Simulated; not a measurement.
# AlH₃+ (doublet): inputs that go wrong at angle H2–Al1–H3 = 88.5°

2 inputs are run for AlH₃+ (doublet) as typed; the log has to tell whether the result can be used and what must change.

Program: an electronic-structure code, Gaussian basis. Level of theory: the settings change from run to run. These are calculated values, not measurements.

11 further runs of the same task are left out: 4 for a known fault of the program, 5 that didn't finish, 2 set aside as unsound or not needed.

### Step 1. The system

The geometry derives from a PBE0/def2-TZVP stationary point (not a proven minimum). One angle is set to the value named; bond lengths are kept.

4 atoms, charge 1, spin multiplicity 2.

Atoms are counted from 1 here; the program's logs count them from 0.

Bond lengths: Al1–H2 1.560 Å, Al1–H3 1.560 Å. Angles: H2–Al1–H3 88.5°.

### Step 2. Try 1

Contents of in.yaml:

```yaml
crystal:
  periodic: [false, false, false]
  atoms:
    - {symbol: Al, position_ang: [0.000000, -0.006592, 0.000000]}
    - {symbol: H, position_ang: [0.000000, 1.111112, -1.088819]}
    - {symbol: H, position_ang: [0.000000, 1.111112, 1.088819]}
    - {symbol: H, position_ang: [0.000000, -2.045764, 0.000000]}
basis:
  gaussian: {orbitals: STO-3G, point_charges: [{charge: -0.50, position_ang: [3.446, 0.413, 0.345]}]}
total_charge: 1
magnetization: {spin_polarized: false, initial_magnetization: 1}
correlation: {method: fic_mrcisd_q, electrons: valence, active_space: {window: {electrons: 4, orbitals: 3}}}
scf: {omitted_lower_state_checks: [cluster_reference]}
```

The run is started by

```
> dft run in.yaml --threads 1 --pin off --events-out ev --progress --plain --max-ram 2393MiB
```

Output:

```text
Functional definition: HF
  name "HF"
  cite "Fock, Z. Phys. 61, 126 (1930) doi:10.1007/BF01340294"
  parent pbe
  exchange = exact_x
  correlation = 0
these checks for a lower state are left out or cut short: cluster_reference
129 factors; integrals over basis functions are off by at most 1.8e-5 eV
mean field evaluation 1: about -6540.7656 eV, gradient 1.3e1 eV
mean field evaluation 2: about -6540.7666 eV, gradient 1.3e1 eV
mean field evaluation 4: about -6541.8385 eV, gradient 6.2e0 eV
mean field evaluation 8: about -6542.3670 eV, gradient 3.9e-1 eV
mean field evaluation 16: about -6542.3670 eV, gradient 5.9e-7 eV
mean field evaluation 32: about -6541.8439 eV, gradient 2.3e-2 eV
mean field -6542.36701940 eV, -240.4275533872 hartree, gradient 5.9e-7 eV, S^2 0.750000; 2 other end points of the search recorded, 0 dependent functions left out
reference -6542.36701940 eV, -240.4275533872 hartree; 8, 7 occupied and 4, 5 virtual orbitals, 129 factors
Error: 4 electrons in 3 orbitals form no window around the highest filled level of the reference
```

Wall time 0.15 s (1 thread of Arm Neoverse N1, shared host).

What is wrong: The run stopped with an error. The active window can't be built from these electrons and orbitals. Cure: choose counts that fit the spin, the electrons and the basis.

### Step 3. Try 2

Contents of in.yaml:

```yaml
crystal:
  periodic: [false, false, false]
  atoms:
    - {symbol: Al, position_ang: [0.000000, -0.006592, 0.000000]}
    - {symbol: H, position_ang: [0.000000, 1.111112, -1.088819]}
    - {symbol: H, position_ang: [0.000000, 1.111112, 1.088819]}
    - {symbol: H, position_ang: [0.000000, -2.045764, 0.000000]}
basis:
  gaussian: {orbitals: "6-31++G**"}
total_charge: 1
magnetization: {spin_polarized: false, initial_magnetization: 1}
correlation: {active_space: {window: {electrons: 3, orbitals: 3}, states: [{multiplicity: 2, weights: [1, 1, 1, 1, 1, 1, 1, 1, 1, 1, 1, 1, 1, 1, 1, 1, 1, 1, 1, 1, 1, 1, 1, 1, 1, 1, 1, 1, 1, 1]}]}}
accuracy: high
```

Same command.

Output:

```text
Functional definition: HF
  name "HF"
  cite "Fock, Z. Phys. 61, 126 (1930) doi:10.1007/BF01340294"
  parent pbe
  exchange = exact_x
  correlation = 0
761 factors; integrals over basis functions are off by at most 3.3e-9 eV
mean field evaluation 1: about -6616.0712 eV, gradient 1.2e1 eV
mean field evaluation 2: about -6616.0742 eV, gradient 1.2e1 eV
mean field evaluation 4: about -6616.5038 eV, gradient 1.2e1 eV
mean field evaluation 8: about -6617.5870 eV, gradient 1.3e-1 eV
mean field evaluation 16: about -6617.5871 eV, gradient 1.6e-5 eV
mean field evaluation 32: about -6617.6093 eV, gradient 4.7e-7 eV
mean field evaluation 64: about -6617.5871 eV, gradient 1.2e-2 eV
mean field -6617.63789366 eV, -243.1937069960 hartree, gradient 5.3e-9 eV, S^2 0.750000; 5 other end points of the search recorded, 0 dependent functions left out
reference -6617.63789366 eV, -243.1937069960 hartree; 8, 7 occupied and 33, 34 virtual orbitals, 761 factors
Error: 30 states are sought, and the space of determinants holds 8 states of this symmetry and spin
```

Run time: 1.1 s. Hardware: 1 thread of Arm Neoverse N1, shared host.

Diagnosis: The run stopped with an error. The list of states asked for (weights, spin or count) can't be met. Fix: mend what the message names.

### Step 4. How the runs ended

| try | level | ended | cause | time |
| --- | --- | --- | --- | --- |
| 1 | MRCISD+Q(4,3)/STO-3G | stopped by an error | the active window can't be built from these electrons and orbitals | 0.15 s |
| 2 | CASSCF(3,3)/6-31++G** | stopped by an error | the list of states asked for (weights, spin or count) can't be met | 1.1 s |

2 stopped by an error.
